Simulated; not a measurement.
**P, first-principles data**

P:
```yaml
crystal:
  lattice:
    - [1.65528, -5.64702, 0.00000]
    - [1.65528, 5.64702, 0.00000]
    - [0.00000, 0.00000, 4.56589]
  atoms:
    - { symbol: P, position: [0.40610, 0.59390, 0.58655] }
    - { symbol: P, position: [0.59390, 0.40610, 0.41345] }
    - { symbol: P, position: [0.90610, 0.09390, 0.91345] }
    - { symbol: P, position: [0.09390, 0.90610, 0.08655] }
```

Space group Cmce (No. 64), black phosphorus; conventional cell a = 3.3106 Å, b = 11.2940 Å, c = 4.5659 Å, α = β = γ = 90.00°.

Method: plane-wave PAW PBE. Structure relaxed to zero pressure with the same functional. Other levels are named where they apply.

### Cell and energy

- Volume per atom = 21.34 Å³
- Density = 2.41 g/cm³

### Electronic structure

* **Band gap**: 0.14 eV (direct)
* **Valence-band maximum**: at Y (k = 0.500, 0.500, 0.000)
* **Conduction-band minimum**: at Y (k = 0.500, 0.500, 0.000)

### Mechanics

Bulk modulus (Birch–Murnaghan fit): 7.3 GPa
Pressure derivative B′: 13.2
Elastic constants (relaxed ions, GPa): C11 = 178, C22 = 12.0, C33 = 42.8, C12 = 0.6, C13 = 32.0, C23 = -4.7, C44 = -0.1, C55 = 44.5, C66 = 5.2
Mechanical stability: marginal (the smallest eigenvalue of C is near zero)

Measured values beside these (the calculation is for a static lattice, so differences also hold thermal and zero-point effects unless the basis says static lattice):

| quantity | measured | PBE | basis and source |
|---|---|---|---|
| gap (eV) | 0.35 | 0.14 | temperature not stated; as given in arXiv:1807.05623 |
| V (Å³/atom) | 18.97 | 21.34 | temperature not stated; as given in S. Appalakondaiah, G. Vaitheeswaran, S. Lebègue et al., Physical Review B (2012), arXiv:1211.3512 |
| B₀ (GPa) | 29.8 | 7.3 | room temperature; as given in Hermann Muhammad, Mohamed Mezouar, Gaston Garbarino et al., Nanoscale (2024), arXiv:2307.07533 |

Symmetry was held in the PBE relaxation. The volume lies 12 % above the measured one (temperature not stated; as given in S. Appalakondaiah, G. Vaitheeswaran, S. Lebègue et al., Physical Review B (2012), arXiv:1211.3512). A crystal of weakly bound layers computed without a dispersion correction: the cell and the soft elastic constants depend strongly on that.

Potentials: the later of the program's two PAW sets.
